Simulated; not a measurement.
With DFT-PBE with PAW potentials, CoS2 in the cubic phase (Pa-3; Co on 4a, S on 8c) relaxes to a = 5.507 Å. Co has 6 nearest neighbours from 2.31 Å (octahedral); S has 4 nearest neighbours from 2.15 Å (tetrahedral). Its formation energy from the elements is -0.37 eV/atom, with no fitted shifts.

Electronic character: metallic (no gap). The magnetic state found is ferromagnetic. The net moment is 0.33 μB per atom.

Measured, for comparison: ΔH_f (eV/atom) -0.53 [room temperature; 298 K; as given in Amanda Wang, Ryan Kingsbury, Matthew McDermott et al., Scientific Reports (2021), doi:10.1038/s41598-021-94550-5] against -0.37. The calculation is for a static lattice.

The workflow started from a Materials Project entry (that database holds measured and hypothetical structures alike); the Crystallography Open Database files this formula in space group No. 205, but the cells were not matched. Whether it is the stable phase at ambient conditions was not checked. Symmetry was held in the PBE relaxation; its stability against distortions is not shown here. Spin order of the final state: ferromagnetic, chosen from 2 collinear starts compared on coarse meshes (ties went to the first, and starts can fall back to one state), not a proven ground state. No Hubbard U is applied. The compound may be a true metal, but semilocal functionals without U, or a wrong spin order, can also close a gap. The references are the lowest solids computed at this level, not always the standard phases.

Potentials: the later of the program's two PAW sets.
